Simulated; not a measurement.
# C3H5N: trial inputs and their diagnosis

Aim: try 3 inputs for C3H5N as typed, read how each ends, and find what has to change.

Method: the settings change from run to run; program: unnamed code, Gaussian basis.

### 1 The geometry

An earlier PBE0-D4/def2-TZVP relaxation fixed the geometry.

SMILES `CC1=CN1`, 9 atoms, charge 0, spin multiplicity 1.

Atoms are counted from 1 here; the program's logs count them from 0.

Bond lengths: C1–C2 1.457 Å, C1–H5 1.095 Å, C1–H6 1.094 Å, C1–H7 1.091 Å, C2–C3 1.272 Å, C2–N4 1.499 Å, C3–N4 1.508 Å, C3–H8 1.074 Å, N4–H9 1.025 Å. Angles: C2–C1–H5 109.4°, C2–C1–H6 110.7°, C2–C1–H7 111.2°, H5–C1–H6 107.2°, H5–C1–H7 109.3°, H6–C1–H7 108.9°, C1–C2–C3 158.5°, C1–C2–N4 135.6°, C3–C2–N4 65.4°, C2–C3–N4 64.6°, C2–C3–H8 156.8°, N4–C3–H8 137.7°, C2–N4–C3 50.1°, C2–N4–H9 107.9°, C3–N4–H9 107.8°.

### 2 Input 1

The input, in.yaml:

```yaml
crystal:
  periodic: [false, false, false]
  atoms:
    - {symbol: C, position_ang: [0.188459, 1.021799, -0.767777]}
    - {symbol: C, position_ang: [0.071321, -0.188991, 0.034288]}
    - {symbol: C, position_ang: [0.402689, -1.302513, 0.551775]}
    - {symbol: N, position_ang: [-1.046912, -0.920126, 0.712899]}
    - {symbol: H, position_ang: [-0.568091, 1.009647, -1.558653]}
    - {symbol: H, position_ang: [0.002651, 1.910481, -0.156970]}
    - {symbol: H, position_ang: [1.178643, 1.103254, -1.217583]}
    - {symbol: H, position_ang: [1.022256, -2.159719, 0.735535]}
    - {symbol: H, position_ang: [-1.162416, -0.520131, 1.649485]}
basis:
  gaussian: {orbitals: "6-31++G**", fitting: {mean_field: def2-universal-jkfit}}
hamiltonian: {xc: {name: HF}}
correlation: {active_space: {window: {electrons: 40, orbitals: 30}}}
output: {forces: true}
```

Launch:

```bash
$ dft run in.yaml --threads 2 --pin off --events-out ev --progress --plain --max-ram 4352MiB
```

What it wrote:

```text
Functional definition: HF
  name "HF"
  cite "Fock, Z. Phys. 61, 126 (1930) doi:10.1007/BF01340294"
  parent pbe
  exchange = exact_x
  correlation = 0
392 factors; integrals over basis functions are off by at most 2.1e-1 eV
mean field evaluation 1: about -4645.4948 eV, gradient 3.5e1 eV
mean field evaluation 2: about -4648.1653 eV, gradient 1.6e1 eV
mean field evaluation 4: about -4648.7817 eV, gradient 1.1e0 eV
mean field -4648.78590397 eV, -170.8397309108 hartree, gradient 2.1e-6 eV, S^2 0.000000; 0 other end points of the search recorded, 0 dependent functions left out
reference -4648.78590397 eV, -170.8397309108 hartree; 15, 15 occupied and 91, 91 virtual orbitals, 392 factors
Error: 40 electrons in 30 orbitals form no window around the highest filled level of the reference
```

It took 1.6 s on 2 threads of Intel Xeon at 2.50GHz, shared host.

**Diagnosis.** It ended in an error. The active space doesn't fit the electrons. To mend it, choose a window whose electrons and orbitals fit the reference.

### 3 Input 2

The input, in.yaml:

```yaml
crystal:
  periodic: [false, false, false]
  atoms:
    - {symbol: C, position_ang: [0.188459, 1.021799, -0.767777]}
    - {symbol: C, position_ang: [0.071321, -0.188991, 0.034288]}
    - {symbol: C, position_ang: [0.402689, -1.302513, 0.551775]}
    - {symbol: N, position_ang: [-1.046912, -0.920126, 0.712899]}
    - {symbol: H, position_ang: [-0.568091, 1.009647, -1.558653]}
    - {symbol: H, position_ang: [1.478643, 1.153254, -1.217583]}
    - {symbol: H, position_ang: [1.178643, 1.103254, -1.217583]}
    - {symbol: H, position_ang: [1.022256, -2.159719, 0.735535]}
    - {symbol: H, position_ang: [-1.162416, -0.520131, 1.649485]}
basis:
  gaussian: {orbitals: def2-mTZVP, nuclear_model: gaussian}
hamiltonian: {xc: {name: revPBE}, dispersion: d3bj}
output: {forces: true}
```

The command is unchanged.

What it wrote, shortened:

```text
Functional definition: revPBE
  name "revPBE"
  cite "Zhang & Yang, Phys. Rev. Lett. 80, 890 (1998) doi:10.1103/PhysRevLett.80.890"
  cite "Perdew, Burke & Ernzerhof, Phys. Rev. Lett. 77, 3865 (1996) doi:10.1103/PhysRevLett.77.3865"
[...]
910 factors; their error is unknown
[...]
mean field -4659.90777571 eV, -171.2484521584 hartree, gradient 2.1e-5 eV, S^2 0.000000; 0 other end points of the search recorded, 0 dependent functions left out
[...]
reference -4659.90781975 eV, -171.2484537767 hartree; 15, 15 occupied and 76, 76 virtual orbitals, 910 factors
Total energy: -4660.28459675 eV, -171.2623000761 hartree
Atom 0 at     0.188459     1.021799    -0.767777 Å, force    -5.696460    -0.895355     4.509724 eV/Å
Atom 1 at     0.071321    -0.188991     0.034288 Å, force     1.381465     2.627190    -2.283615 eV/Å
Atom 2 at     0.402689    -1.302513     0.551775 Å, force     0.900880    -1.514592     1.092799 eV/Å
Atom 3 at    -1.046912    -0.920126     0.712899 Å, force    -0.971754    -0.382854    -0.512435 eV/Å
Atom 4 at    -0.568091     1.009647    -1.558653 Å, force     0.793669     0.361612    -0.832717 eV/Å
Atom 5 at     1.478643     1.153254    -1.217583 Å, force   110.167626    17.936470    -0.065922 eV/Å
Atom 6 at     1.178643     1.103254    -1.217583 Å, force  -106.612554   -18.396675    -2.395563 eV/Å
Atom 7 at     1.022256    -2.159719     0.735535 Å, force     0.093830    -0.200402    -0.006203 eV/Å
Atom 8 at    -1.162416    -0.520131     1.649485 Å, force    -0.056702     0.464606     0.493931 eV/Å
Dipole moment:     0.635703     0.147923    -0.305757 e Å
```

Wall time 4.3 s (2 threads of Intel Xeon at 2.50GHz, shared host).

**Diagnosis.** It ended without an error, which proves nothing about the input. One atom was put on top of another. The shortest distance is 0.30 Å (H6–H7), against 1.02 Å in the relaxed molecule. Its energy is no property of the relaxed molecule. Fix: restore the atom's position.

### 4 Input 3

The input, in.yaml:

```yaml
crystal:
  periodic: [true, true, true]
  atoms:
    - {symbol: C, position_ang: [0.188459, 1.021799, -0.767777]}
    - {symbol: C, position_ang: [0.071321, -0.188991, 0.034288]}
    - {symbol: C, position_ang: [0.402689, -1.302513, 0.551775]}
    - {symbol: N, position_ang: [-1.046912, -0.920126, 0.712899]}
    - {symbol: H, position_ang: [-0.568091, 1.009647, -1.558653]}
    - {symbol: H, position_ang: [0.002651, 1.910481, -0.156970]}
    - {symbol: H, position_ang: [1.178643, 1.103254, -1.217583]}
    - {symbol: H, position_ang: [1.022256, -2.159719, 0.735535]}
    - {symbol: H, position_ang: [-1.162416, -0.520131, 1.649485]}
basis:
  gaussian: {orbitals: STO-3G}
total_charge: 1
magnetization: {spin_polarized: true, initial_magnetization: 1}
hamiltonian: {xc: {name: B97}}
output: {forces: true}
```

Launched as before.

What it wrote:

```text
Error: YAML parse error: error: line 2 column 3: crystal: missing field `lattice` (a structure is typed as `lattice` and `atoms`, a molecule's as `atoms` in Å alone, or read from a run's directory, `checkpoint`)
 --> <input>:2:3
  |
1 | crystal:
2 |   periodic: [true, true, true]
  |   ^ crystal: missing field `lattice` (a structure is typed as `lattice` and `atoms`, a molecule's as `atoms` in Å alone, or read from a run's directory, `checkpoint`)
3 |   atoms:
4 |     - {symbol: C, position_ang: [0.188459, 1.021799, -0.767777]}
  |
```

Run time: 0.06 s. Hardware: 2 threads of Intel Xeon at 2.50GHz, shared host.

**Diagnosis.** The program refused the input. The molecule is marked periodic without a cell. It also asks for charge 1 and multiplicity 2, another species or state than the molecule above. To mend it, set periodic to false, or give a lattice.

### 5 Summary

| input | level | ended | cause | time |
| --- | --- | --- | --- | --- |
| 1 | HF/6-31++G** | stopped by an error | the active space doesn't fit the electrons | 1.6 s |
| 2 | revPBE/def2-mTZVP | converged | one atom was put on top of another | 4.3 s |
| 3 | B97/STO-3G | refused | the molecule is marked periodic without a cell | 0.06 s |

In words: 1 stopped by an error, 1 converged, 1 refused. A refusal costs no computing time. The dangerous case is the input that converges on a wrong geometry, charge, spin, basis or grid: often only a look at the input shows it.
